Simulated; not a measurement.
# C5H6: trial inputs and their diagnosis

3 inputs were typed for C5H6. Each is run as it stands; the log then has to tell whether the result can be used.

Program: an electronic-structure code, Gaussian basis. Level of theory: the settings change from run to run. These are calculated values, not measurements.

## 1. The geometry

The structure was relaxed beforehand with PBE0-D4 in a triple-zeta def2 set.

SMILES `C#C/C=C/C`, 11 atoms, charge 0, spin multiplicity 1.

Atoms are counted from 1 here; the program's logs count them from 0.

Bond lengths: C1–C2 1.204 Å, C1–H6 1.064 Å, C2–C3 1.417 Å, C3–C4 1.335 Å, C3–H7 1.088 Å, C4–C5 1.485 Å, C4–H8 1.087 Å, C5–H9 1.091 Å, C5–H10 1.095 Å, C5–H11 1.095 Å. Angles: C2–C1–H6 179.5°, C1–C2–C3 178.4°, C2–C3–C4 124.1°, C2–C3–H7 116.4°, C4–C3–H7 119.5°, C3–C4–C5 124.4°, C3–C4–H8 118.4°, C5–C4–H8 117.2°, C4–C5–H9 111.7°, C4–C5–H10 110.9°, C4–C5–H11 110.9°, H9–C5–H10 108.4°, H9–C5–H11 108.4°, H10–C5–H11 106.4°.

## 2. Attempt 1

The input, in.yaml:

```yaml
crystal:
  periodic: [false, false, false]
  atoms:
    - {symbol: C, position_ang: [-3.338171, 3.755030, 4.312828]}
    - {symbol: C, position_ang: [-1.652519, 2.454244, 2.723621]}
    - {symbol: C, position_ang: [0.482486, 1.240672, 0.968868]}
    - {symbol: C, position_ang: [-0.217006, -1.086115, -0.872557]}
    - {symbol: C, position_ang: [1.940926, -2.559942, -2.727318]}
    - {symbol: H, position_ang: [-4.786650, 4.820251, 5.764071]}
    - {symbol: H, position_ang: [2.802689, 1.928787, 1.142879]}
    - {symbol: H, position_ang: [-2.455028, -1.831486, -1.029540]}
    - {symbol: H, position_ang: [4.086147, -1.527349, -2.527671]}
    - {symbol: H, position_ang: [1.149263, -2.383178, -5.212292]}
    - {symbol: H, position_ang: [2.144907, -4.875784, -2.579009]}
basis:
  gaussian: {orbitals: cc-pVTZ}
magnetization: {spin_polarized: true, initial_magnetization: 2}
hamiltonian: {xc: {name: wB97M-V}}
```

On the command line:

```sh
$ dft run in.yaml --threads 2 --pin off --events-out ev --progress --plain --max-ram 4352MiB
```

What it wrote:

```text
Functional definition: wB97M-V
  name "wB97M-V"
  cite "Mardirossian & Head-Gordon, J. Chem. Phys. 144, 214110 (2016) doi:10.1063/1.4952647"
  cite "Becke, J. Chem. Phys. 107, 8554 (1997) doi:10.1063/1.475007"
  cite "Vydrov & Van Voorhis, J. Chem. Phys. 133, 244103 (2010) doi:10.1063/1.3521275"
  # Of w^i u^j: cxij and so on, Table III.
  parameter omega = 0.3/bohr
  parameter cx = 0.15
  parameter cx01 = 1.007
  parameter cx10 = 0.259
  parameter css00 = 0.443
  parameter css04 = -1.437
  parameter css10 = -4.535
  parameter css20 = -3.390
  parameter css43 = 4.278
  parameter cos00 = 1.000
  parameter cos10 = 1.358
  parameter cos20 = 2.924
  parameter cos21 = -8.812
  parameter cos60 = -1.390
  parameter cos61 = 9.142
  parameter b = 6.0
  parameter c = 0.01
  gx(w, u) = 1 - cx + cx01*u + cx10*w
  gss(w, u) = css00 + css04*u^4 + css10*w + css20*w^2 + css43*w^4*u^3
  gos(w, u) = cos00 + cos10*w + (cos20 + cos21*u)*w^2 + (cos60 + cos61*u)*w^6
  exchange = spin_sum(e_x_unif_sr(omega)*gx(b97_w, b97_u_x)) + cx*exact_x_sr(omega) + exact_x_lr(omega)
  correlation = spin_sum(e_c_pw_mod_same_spin*gss(b97_w, b97_u_same))
      + integral(e_c_pw_mod_opposite_spin*gos(b97_w_opposite, b97_u_opposite)) + vv10(b, c)
1180 factors; their error is unknown
321 factors; integrals over basis functions are off by at most 4.0e-5 eV
mean field evaluation 1: about -5212.4042 eV, gradient 2.6e1 eV
mean field evaluation 2: about -5056.2033 eV, gradient 1.1e2 eV
mean field evaluation 4: about -5221.2978 eV, gradient 1.3e1 eV
mean field evaluation 8: about -5223.9179 eV, gradient 4.2e0 eV
mean field evaluation 16: about -5230.8590 eV, gradient 3.8e0 eV
mean field evaluation 32: about -5231.1899 eV, gradient 8.2e-2 eV
mean field evaluation 64: about -5212.4229 eV, gradient 2.6e1 eV
mean field evaluation 96: about -5230.3349 eV, gradient 2.7e-1 eV
Error: SIGTERM received: run cancelled behind 103 evaluations of the mean field
```

Wall time 91 s (2 threads of AMD EPYC 9R45, shared host).

**Diagnosis.** Time ran out. The geometry is stretched to more than twice its size. The shortest distance is 2.31 Å (C1–H6), against 1.06 Å in the relaxed molecule. It also asks for charge 0 and multiplicity 3, another species or state than the molecule above. Its coordinates are also moved off the relaxed structure. To mend it, use the relaxed coordinates, and set charge and spin to those of the species named.

## 3. Attempt 2

The input, in.yaml:

```yaml
crystal:
  periodic: [false, false, false]
  atoms:
    - {symbol: C, position_ang: [-1.466662, 1.680673, 1.914564]}
    - {symbol: C, position_ang: [-0.680301, 1.002167, 1.299921]}
    - {symbol: C, position_ang: [0.222611, 0.423105, 0.586249]}
    - {symbol: C, position_ang: [-0.240026, -0.551218, -0.548960]}
    - {symbol: C, position_ang: [1.021301, -1.252664, -1.373115]}
    - {symbol: H, position_ang: [-2.281729, 1.977517, 2.570453]}
    - {symbol: H, position_ang: [1.224688, 0.924938, 0.440934]}
    - {symbol: H, position_ang: [-1.385619, -0.848506, -0.585664]}
    - {symbol: H, position_ang: [1.712271, -0.713067, -1.102817]}
    - {symbol: H, position_ang: [0.508530, -1.264273, -2.233585]}
    - {symbol: H, position_ang: [0.973178, -2.419899, -1.485452]}
basis:
  gaussian: {orbitals: "6-311G**"}
hamiltonian: {xc: {name: HSE06}}
correlation: {method: rpa}
```

The command is unchanged.

What it wrote:

```text
Error: <dir> can't be read: No such file or directory (os error 2)
```

It took 0.05 s on 2 threads of AMD EPYC 9R45, shared host.

**Diagnosis.** The run ended at the input check. It says: «<dir> can't be read: No such file or directory (os error 2)» The basis set isn't in the library under that name. Fix: choose a basis that the program's library holds for every element. Its coordinates are also moved off the relaxed structure.

## 4. Attempt 3

The input, in.yaml:

```yaml
crystal:
  periodic: [false, false, false]
  atoms:
    - {symbol: C, position_ang: [-1.516628, 1.700609, 2.003587]}
    - {symbol: C, position_ang: [-0.739073, 1.143657, 1.272885]}
    - {symbol: C, position_ang: [0.204165, 0.511034, 0.426213]}
    - {symbol: C, position_ang: [-0.092941, -0.483083, -0.413910]}
    - {symbol: C, position_ang: [0.889722, -1.151134, -1.304637]}
    - {symbol: H, position_ang: [-2.210531, 2.187700, 2.646432]}
    - {symbol: H, position_ang: [-0.821018, -0.834012, -0.455980]}
    - {symbol: H, position_ang: [-1.121018, -0.834012, -0.455980]}
    - {symbol: H, position_ang: [1.889710, -0.729494, -1.189396]}
    - {symbol: H, position_ang: [0.593570, -1.055241, -2.354292]}
    - {symbol: H, position_ang: [0.941150, -2.224286, -1.094028]}
basis:
  gaussian: {orbitals: def2-SVP, fitting: {mean_field: cc-pVTZ-jkfit}, final_grid: {core_spheres: 20, valence_spheres: 16, degree: 47}}
total_charge: 1
magnetization: {spin_polarized: true, initial_magnetization: 1}
hamiltonian: {xc: {name: HSE06}, dispersion: d4}
scf: {lower_state_search: off}
output: {forces: true}
```

Same command.

What it wrote, shortened:

```text
Functional definition: HSE06
  name "HSE06"
  cite "Heyd, Scuseria & Ernzerhof, J. Chem. Phys. 118, 8207 (2003) doi:10.1063/1.1564060"
  cite "Krukau, Vydrov, Izmaylov & Scuseria, J. Chem. Phys. 125, 224106 (2006) doi:10.1063/1.2404663"
  cite "Heyd & Scuseria, J. Chem. Phys. 120, 7274 (2004) doi:10.1063/1.1668634"
  cite "Ernzerhof & Perdew, J. Chem. Phys. 109, 3313 (1998) doi:10.1063/1.476928"
  cite "Perdew, Burke & Ernzerhof, Phys. Rev. Lett. 77, 3865 (1996) doi:10.1103/PhysRevLett.77.3865"
  parent pbe
[...]
  # The whole range is PBE's own exchange, as in plane waves. The composition of these papers is wPBEh.
[...]
575 factors; integrals over basis functions are off by at most 1.6e-1 eV
575 factors; integrals over basis functions are off by at most 1.8e-7 eV
[...]
Atom 2 at     0.204165     0.511034     0.426213 Å, force    -4.221290     0.142989     1.103155 eV/Å
Atom 3 at    -0.092941    -0.483083    -0.413910 Å, force    26.031397    11.794023     1.225225 eV/Å
Atom 4 at     0.889722    -1.151134    -1.304637 Å, force    -0.804563    -0.536081    -0.304621 eV/Å
Atom 5 at    -2.210531     2.187700     2.646432 Å, force    -0.464039     0.318600     0.423822 eV/Å
Atom 6 at    -0.821018    -0.834012    -0.455980 Å, force    99.840519   -12.091666    -1.269778 eV/Å
Atom 7 at    -1.121018    -0.834012    -0.455980 Å, force  -123.069976     1.030092     0.155451 eV/Å
Atom 8 at     1.889710    -0.729494    -1.189396 Å, force     0.002237     0.255431     0.217235 eV/Å
Atom 9 at     0.593570    -1.055241    -2.354292 Å, force     0.013402     0.067039    -0.309244 eV/Å
Atom 10 at     0.941150    -2.224286    -1.094028 Å, force     0.107391    -0.282257     0.052733 eV/Å
Dipole moment:    -0.506034    -0.340926    -0.164046 e Å
Checks for a lower state left out: stability, starts, cluster_reference, orbital_swaps, neighbouring_geometries, increment
```

It took 1.2 s on 2 threads of AMD EPYC 9R45, shared host.

**Diagnosis.** The run converged, but a converged run isn't a right one. One atom was put on top of another. The shortest distance is 0.30 Å (H7–H8), against 1.06 Å in the relaxed molecule. It also asks for charge 1 and multiplicity 2, another species or state than the molecule above. Its energy is no property of the relaxed molecule. Fix: restore the atom's position, and set charge and spin to those of the species named.

## 5. Summary

```
attempt            level      ended                                                  cause    time
      1  wB97M-V/cc-pVTZ    timeout  the geometry is stretched to more than twice its size    91 s
      2     RPA/6-311G**    refused     the basis set isn't in the library under that name  0.05 s
      3   HSE06/def2-SVP  converged                     one atom was put on top of another   1.2 s
```

In words: 1 timeout, 1 refused, 1 converged. A refusal costs next to no computing time. The dangerous case is the input that converges on a wrong geometry, charge, spin, basis or grid: often only a look at the input shows it.
